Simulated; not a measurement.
SnPd3 (Cu3Au type, Pm-3m), the unnamed program at the PBE level (PAW), all energies at zero smearing, with the estimated change up to a 700 eV cutoff added, with one set of potentials and settings (totals compare only within such a set). Cell of 4 atoms (1 Sn, 3 Pd): -26944.786 eV.

```csv
element,reference phase,E (eV/atom)
Sn,"Fd-3m, 2 atoms in the cell",-6024.2128
Pd,"Fm-3m, 1 atoms in the cell",-6972.8544
```

Formation energy per atom, worked out: (-26944.786 − 1×(-6024.2128) − 3×(-6972.8544))/4 = -0.502 eV/atom (-48 kJ per mol of atoms), at 0 K, without zero-point energy or fitted corrections.

Measured, for comparison: ΔH_f (eV/atom) -0.60 [room temperature; 298 K; as given in Amanda Wang, Ryan Kingsbury, Matthew McDermott et al., Scientific Reports (2021), doi:10.1038/s41598-021-94550-5] against -0.50. The calculation is for a static lattice.

The first step of the workflow began from a Materials Project structure, measured or hypothetical; the Crystallography Open Database files this formula in space group No. 221, but the cells were not matched. Its standing as an ambient phase is unchecked. The cell was relaxed with PBE under the symmetry of its start; whether a distortion lowers the energy is not shown. The run is not spin-polarised. The references are the lowest solids computed at this level, not always the standard phases. Scalar-relativistic: spin–orbit coupling is off unless named, which matters more the heavier the elements.

Potentials: the later of the program's two PAW sets.
